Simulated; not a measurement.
In LDA in a plane-wave PAW code, Hf in the hcp (Mg type) structure (P6_3/mmc) relaxes to a = 3.121 Å, c = 4.939 Å. Hf has 12 nearest neighbours from 3.06 Å (anticuboctahedral).

Electronic character: metallic (no gap).

Measured, for comparison: V (Å³/atom) 22.30 [static lattice; 0 K; as given in K. Lejaeghere, V. Van Speybroeck, G. Van Oost et al., Critical reviews in solid state and materials sciences (2013), arXiv:1204.2733] against 20.83. The calculation is for a static lattice.

The LDA relaxation kept the symmetry of its start. No spin polarisation was allowed. Axis ratios of metals converge slowly with the k-mesh, so a and c are less sure than the volume. Spin–orbit coupling is left out wherever it is not named.

Potentials: the later of the program's two PAW sets.
